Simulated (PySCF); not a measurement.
# H2S: fields and orbitals, part 2 of 4

For H2S, the scripts below localise its valence orbitals, measure its response to a uniform field, analyse its density (charges, bond critical points, surface potential), compute its lowest excited states and pull one bond apart with RHF, UHF and CASSCF.

PySCF 2.14.0; Gaussian basis, gas phase. The steps go on from the part before.

### 6 Density, bond paths and surface potential (M06-2X/6-31g*)

input.py

```python
import numpy as np
from pyscf import gto, scf, dft
from pyscf.scf import atom_ks, atom_hf
from scipy.linalg import block_diag

def solve(mol, dm0=None, hcore=None):
    mf = (dft.UKS if mol.spin else dft.RKS)(mol, xc='m062x')
    mf.grids.level = 3
    mf = mf.density_fit(auxbasis='def2-universal-jkfit')
    mf.conv_tol, mf.max_cycle = 1e-8, 80
    if hcore is not None:
        mf.get_hcore = lambda *args: hcore
    mf.kernel(dm0)
    if not mf.converged:
        mf = mf.newton().run(mf.mo_coeff, mf.mo_occ, max_cycle=30)
    assert mf.converged, 'SCF not converged'
    return mf

mol = gto.M(atom='''
S      0.00000    -0.10207     0.00000
H      0.95743     0.81655     0.00000
H     -0.95740     0.81657     0.00000
''', basis='6-31g*', charge=0, spin=0, verbose=4)
mf = solve(mol)
mf.analyze()
# spherically averaged free atoms, for the promolecule
atm = atom_ks.get_atm_nrks(mol, xc='m062x')
pro = block_diag(*[(atm[a[0]][2] * atm[a[0]][3]) @ atm[a[0]][2].T for a in mol._atom])
np.savez('result.npz', e=mf.e_tot, c=mf.mo_coeff, occ=mf.mo_occ, eps=mf.mo_energy, pro=pro, dip=mf.dip_moment(verbose=0), s2=mf.spin_square()[0])
```

Started as:

```bash
OMP_NUM_THREADS=1 python input.py
```

The log of the run:

```text
[ENV] PYSCF_TMPDIR <dir>
[ENV] PYSCF_MAX_MEMORY 1650
[INPUT] verbose = 4
[INPUT] num. atoms = 3
[INPUT] num. electrons = 18
[INPUT] charge = 0
[INPUT] spin (= nelec alpha-beta = 2S) = 0
[INPUT] symmetry False subgroup None
[INPUT] Mole.unit = angstrom
[INPUT] Symbol           X                Y                Z      unit          X                Y                Z       unit  Magmom
[INPUT]  1 S      0.000000000000  -0.102070000000   0.000000000000 AA    0.000000000000  -0.192884345534   0.000000000000 Bohr   0.0
[INPUT]  2 H      0.957430000000   0.816550000000   0.000000000000 AA    1.809280483442   1.543055867014   0.000000000000 Bohr   0.0
[INPUT]  3 H     -0.957400000000   0.816570000000   0.000000000000 AA   -1.809223791659   1.543093661536   0.000000000000 Bohr   0.0

nuclear repulsion = 13.0386901371768
number of shells = 12
number of NR pGTOs = 59
number of NR cGTOs = 22
basis = 6-31g*
ecp = {}

******** <class 'pyscf.df.df_jk.DFRKS'> ********
method = DFRKS
initial guess = minao
damping factor = 0
level_shift factor = 0
DIIS = <class 'pyscf.scf.diis.CDIIS'>
diis_start_cycle = 1
diis_space = 8
diis_damp = 0
SCF conv_tol = 1e-08
SCF conv_tol_grad = None
SCF max_cycles = 80
direct_scf = False
XC library pyscf.dft.libxc version 7.0.0
    S. Lehtola, C. Steigemann, M. J.T. Oliveira, and M. A.L. Marques.,  SoftwareX 7, 1–5 (2018)
XC functionals = m062x
    Y. Zhao and D. G. Truhlar.,  Theor. Chem. Acc. 120, 215 (2008)
    Y. Zhao and D. G. Truhlar.,  Theor. Chem. Acc. 120, 215 (2008)
radial grids:
    Treutler-Ahlrichs [JCP 102, 346 (1995); DOI:10.1063/1.469408] (M4) radial grids

becke partition: Becke, JCP 88, 2547 (1988); DOI:10.1063/1.454033
pruning grids: <function nwchem_prune at 0x728895593740>
grids dens level: 3
symmetrized grids: False
atomic radii adjust function: <function treutler_atomic_radii_adjust at 0x728895593ce0>
small_rho_cutoff = 0
Set gradient conv threshold to 0.0001
Initial guess from minao.
tot grids = 38496
******** <class 'pyscf.df.df.DF'> ********
auxbasis = def2-universal-jkfit
init E= -399.250717624514
  HOMO = -0.311914270572272  LUMO = 0.0228833783234605  gap/eV = 9.11031
cycle= 1 E= -399.318881591497  delta_E= -0.0682  |g|= 0.186  |ddm|= 1.38
  HOMO = -0.29178716800625  LUMO = 0.0798617126029044  gap/eV = 10.11308
cycle= 2 E= -399.329822375045  delta_E= -0.0109  |g|= 0.105  |ddm|= 0.437
  HOMO = -0.318927649670058  LUMO = 0.0671269997817083  gap/eV = 10.50508
cycle= 3 E= -399.333400742309  delta_E= -0.00358  |g|= 0.00788  |ddm|= 0.161
  HOMO = -0.315152519686071  LUMO = 0.0713277466323197  gap/eV = 10.51666
cycle= 4 E= -399.333424928577  delta_E= -2.42e-05  |g|= 0.00278  |ddm|= 0.0189
  HOMO = -0.316014499105562  LUMO = 0.0709733836975983  gap/eV = 10.53048
cycle= 5 E= -399.333427507024  delta_E= -2.58e-06  |g|= 0.000297  |ddm|= 0.00414
  HOMO = -0.316016315161479  LUMO = 0.0709304119375727  gap/eV = 10.52936
cycle= 6 E= -399.33342755441  delta_E= -4.74e-08  |g|= 2.65e-05  |ddm|= 0.000749
  HOMO = -0.316015966868412  LUMO = 0.070930536047334  gap/eV = 10.52935
cycle= 7 E= -399.333427555046  delta_E= -6.36e-10  |g|= 2.2e-06  |ddm|= 9.92e-05
  HOMO = -0.316015148735225  LUMO = 0.0709312283936803  gap/eV = 10.52935
Extra cycle  E= -399.333427555049  delta_E= -2.22e-12  |g|= 9.48e-07  |ddm|= 7.2e-06
converged SCF energy = -399.333427555049
**** SCF Summaries ****
Total Energy =                        -399.333427555048502
Nuclear Repulsion Energy =              13.038690137176827
One-electron Energy =                 -577.027634592106324
Two-electron Energy =                  164.655516899880979
Two-electron Coulomb Energy =          191.058840234961195
DFT Exchange-Correlation Energy =      -26.403323335080223
HOMO-LUMO gap [eV] =                    10.529347237095132
**** MO energy ****
MO #1   energy= -89.8980820902468  occ= 2
MO #2   energy= -8.26626328857369  occ= 2
MO #3   energy= -6.18451665697788  occ= 2
MO #4   energy= -6.18243490710628  occ= 2
MO #5   energy= -6.1773959413152   occ= 2
MO #6   energy= -0.837510671320118 occ= 2
MO #7   energy= -0.513697476810157 occ= 2
MO #8   energy= -0.425944640350447 occ= 2
MO #9   energy= -0.316015148735225 occ= 2
MO #10  energy= 0.0709312283936803 occ= 0
MO #11  energy= 0.114116351320107  occ= 0
MO #12  energy= 0.361459936235366  occ= 0
MO #13  energy= 0.365796401680785  occ= 0
MO #14  energy= 0.391033650620478  occ= 0
MO #15  energy= 0.409974322577023  occ= 0
MO #16  energy= 0.726641092517953  occ= 0
MO #17  energy= 0.788641179074582  occ= 0
MO #18  energy= 0.819865704577909  occ= 0
MO #19  energy= 0.821393669008913  occ= 0
MO #20  energy= 0.826255673126482  occ= 0
MO #21  energy= 1.10496543258593   occ= 0
MO #22  energy= 1.29628591526987   occ= 0
 ** Mulliken pop on meta-lowdin orthogonal AOs  **
 ** Mulliken pop  **
pop of  0 S 1s            2.00000
pop of  0 S 2s            1.99991
pop of  0 S 3s            1.69686
pop of  0 S 4s            0.00571
pop of  0 S 2px           1.99994
pop of  0 S 2py           1.99996
pop of  0 S 2pz           1.99999
pop of  0 S 3px           1.02584
pop of  0 S 3py           1.40323
pop of  0 S 3pz           1.99715
pop of  0 S 4px           0.01887
pop of  0 S 4py           0.00584
pop of  0 S 4pz           0.00144
pop of  0 S 3dxy          0.01741
pop of  0 S 3dyz          0.00142
pop of  0 S 3dz^2         0.00640
pop of  0 S 3dxz          0.00000
pop of  0 S 3dx2-y2       0.00081
pop of  1 H 1s            0.90134
pop of  1 H 2s            0.00827
pop of  2 H 1s            0.90134
pop of  2 H 2s            0.00827
 ** Mulliken atomic charges  **
charge of    0S =     -0.18079
charge of    1H =      0.09039
charge of    2H =      0.09039
Dipole moment(X, Y, Z, Debye):  0.00002,  1.45231, -0.00000
Spherically averaged atomic KS for {'S', 'H'}

******** <class 'pyscf.scf.atom_ks.AtomSphAverageRKS'> ********
method = AtomSphAverageRKS
initial guess = vsap
damping factor = 0
level_shift factor = 0
diis_start_cycle = 1
diis_space = 12
SCF conv_tol = 1e-09
SCF conv_tol_grad = None
SCF max_cycles = 50
direct_scf = True
direct_scf_tol = 1e-13
XC library pyscf.dft.libxc version 7.0.0
    S. Lehtola, C. Steigemann, M. J.T. Oliveira, and M. A.L. Marques.,  SoftwareX 7, 1–5 (2018)
XC functionals = m062x
    Y. Zhao and D. G. Truhlar.,  Theor. Chem. Acc. 120, 215 (2008)
    Y. Zhao and D. G. Truhlar.,  Theor. Chem. Acc. 120, 215 (2008)
radial grids:
    Treutler-Ahlrichs [JCP 102, 346 (1995); DOI:10.1063/1.469408] (M4) radial grids

becke partition: Becke, JCP 88, 2547 (1988); DOI:10.1063/1.454033
pruning grids: <function nwchem_prune at 0x728895593740>
grids dens level: 3
symmetrized grids: False
atomic radii adjust function: <function treutler_atomic_radii_adjust at 0x728895593ce0>
User specified grid scheme (100, 434)
small_rho_cutoff = 0
Set gradient conv threshold to 3.16228e-05
tot grids = 23744
init E= -384.866076134339
cycle= 1 E= -384.868814156899  delta_E= -0.00274  |g|=    0  |ddm|= 0.0772
cycle= 2 E= -384.868819471787  delta_E= -5.31e-06  |g|=    0  |ddm|= 0.00629
cycle= 3 E= -384.868819811727  delta_E= -3.4e-07  |g|=    0  |ddm|= 0.00292
cycle= 4 E= -384.868819879446  delta_E= -6.77e-08  |g|=    0  |ddm|= 0.0012
cycle= 5 E= -384.868819893914  delta_E= -1.45e-08  |g|=    0  |ddm|= 0.000575
cycle= 6 E= -384.868819897029  delta_E= -3.12e-09  |g|=    0  |ddm|= 0.000264
cycle= 7 E= -384.868819897857  delta_E= -8.28e-10  |g|=    0  |ddm|= 6.88e-05
Extra cycle  E= -384.868819897879  delta_E= -2.18e-11  |g|=    0  |ddm|= 2.22e-05
Atomic HF for atom  S  converged. SCF energy = -384.868819897879

******** <class 'pyscf.scf.atom_ks.AtomSphAverageRKS'> ********
method = AtomSphAverageRKS
initial guess = vsap
damping factor = 0
level_shift factor = 0
diis_start_cycle = 1
diis_space = 12
SCF conv_tol = 1e-09
SCF conv_tol_grad = None
SCF max_cycles = 50
direct_scf = True
direct_scf_tol = 1e-13
XC library pyscf.dft.libxc version 7.0.0
    S. Lehtola, C. Steigemann, M. J.T. Oliveira, and M. A.L. Marques.,  SoftwareX 7, 1–5 (2018)
XC functionals = m062x
    Y. Zhao and D. G. Truhlar.,  Theor. Chem. Acc. 120, 215 (2008)
    Y. Zhao and D. G. Truhlar.,  Theor. Chem. Acc. 120, 215 (2008)
radial grids:
    Treutler-Ahlrichs [JCP 102, 346 (1995); DOI:10.1063/1.469408] (M4) radial grids

becke partition: Becke, JCP 88, 2547 (1988); DOI:10.1063/1.454033
pruning grids: <function nwchem_prune at 0x728895593740>
grids dens level: 3
symmetrized grids: False
atomic radii adjust function: <function treutler_atomic_radii_adjust at 0x728895593ce0>
User specified grid scheme (100, 434)
small_rho_cutoff = 0
Set gradient conv threshold to 3.16228e-05
tot grids = 26240
init E= 12.6316202778926
cycle= 1 E= 12.6278278318041  delta_E= -0.00379  |g|=    0  |ddm|= 0.135
cycle= 2 E= 12.6277729481851  delta_E= -5.49e-05  |g|=    0  |ddm|= 0.0155
cycle= 3 E= 12.6277724175427  delta_E= -5.31e-07  |g|=    0  |ddm|= 0.00153
cycle= 4 E= 12.6277724121315  delta_E= -5.41e-09  |g|=    0  |ddm|= 0.000154
cycle= 5 E= 12.6277724120872  delta_E= -4.43e-11  |g|=    0  |ddm|= 7.81e-06
Extra cycle  E= 12.6277724120762  delta_E= -1.1e-11  |g|=    0  |ddm|= 6.96e-06
Atomic HF for atom  H  converged. SCF energy = 12.6277724120762
```

Run time: 1.9 s. Hardware: 1 thread of Intel Xeon Platinum 8488C (Sapphire Rapids), shared host; peak memory 0.19 GiB.

### 7 Post-processing

Deformation density: the molecule less spherical free atoms.

S1–H2 and S1–H3: +0.37 e/Å³ at the bond critical point (bond length 1.33 Å, Mayer order 0.9). In all, 0.6 electrons are displaced relative to the promolecule.

The highest Hirshfeld charge is on H2 and H3 (+0.06 e), the lowest on S1 (−0.12 e).

Topology of the density (QTAIM).

3 nuclei, 2 bond, 0 ring and 0 cage critical points: 3 − 2 + 0 − 0 = 1, as the Poincaré–Hopf relation requires.

```json
{"bond": "S1–H2 (×2)", "length (Å)": "1.327", "ρ (a.u.)": "0.211", "∇²ρ (a.u.)": "−0.53", "ε": "0.10", "H (a.u.)": "−0.180"}
```

Shared-shell (covalent): ρ = 0.211, ∇²ρ = −0.53, H = −0.180 a.u.

On the 0.001 a.u. surface of the density.

The lowest local ionisation energy is 9.3 eV, 2.3 Å from S1, and at symmetry-equivalent points. For comparison, the highest occupied orbital lies at −8.6 eV.

About 48 Å³; the dipole moment is 1.5 D.

[end of part 2 of 4]
